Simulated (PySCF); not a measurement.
## `CC`: ΔSCF against reference XPS values

Measured values to reproduce (core binding energies): C 1s of C1/C2 290.71 eV [1]; C 1s of C1/C2 290.71 eV [2]; C 1s of C1/C2 290.71 eV [3]. Sources and the comparison follow the method.

Species: C₂H₆.
Structure used (PBE0-D3(BJ)/def2-SVP), in Å, numbered top down from 1:
```xyz
8
C2H6 angstrom
C     -0.752    0.105   -0.014
C      0.752   -0.105    0.014
H     -1.240   -0.561   -0.744
H     -1.012    1.139   -0.290
H     -1.208   -0.097    0.968
H      1.012   -1.139    0.290
H      1.240    0.561    0.744
H      1.208    0.097   -0.968
```

Method: delta-SCF UKS SCAN, pcX-2 on the ionised atom, pcseg-1 elsewhere, spin-free X2C (PySCF). Each binding energy is the total energy of the core-ionised species, with the hole localised on one atom, minus that of the ground state; both are solved self-consistently, so orbital relaxation is included.

```csv
atom,environment,level,this calculation (eV),reference (eV),difference (eV),source
C1/C2,methyl carbon,C 1s,290.71,290.71,0.00,[1]
C1/C2,methyl carbon,C 1s,290.71,290.71,0.00,[2]
C1/C2,methyl carbon,C 1s,290.71,290.71,0.00,[3]
```

[1] measured, gas; Wang, Chong, Molecules 2025, 30, 2887 (The role of exchange energy in modeling core-electron binding energies of strongly polar bonds) Note: vertical.
[2] measured, gas; CORE65 (Golze, Keller, Rinke, J. Phys. Chem. Lett. 2020, 11, 1840), as tabulated in Jana, Herbert, J. Chem. Phys. 2023, 158, 094111, SI
[3] measured, gas; Saethre, Berrah, Bozek, Boerve, Carroll, Kukk, Gard, Winter, Thomas, J. Am. Chem. Soc. 2001, 123, 10729 Note: vertical.

**Question.** How far is it from the measured entries?

**Answer.** The one measured value differs by 0.00 eV, too little evidence for a typical error. The calculation is vertical and has no vibrational structure, and measured positions depend on the energy calibration.

Atoms equivalent by their bonding share one computed value, that of the first of them. Geometry: PBE0-D3(BJ)/def2-SVP; no solvent, vibrations or thermal averaging.

Cost: the PySCF run behind this (8 atoms in its input) took 2.1 s of wall time on one thread (processor not recorded).
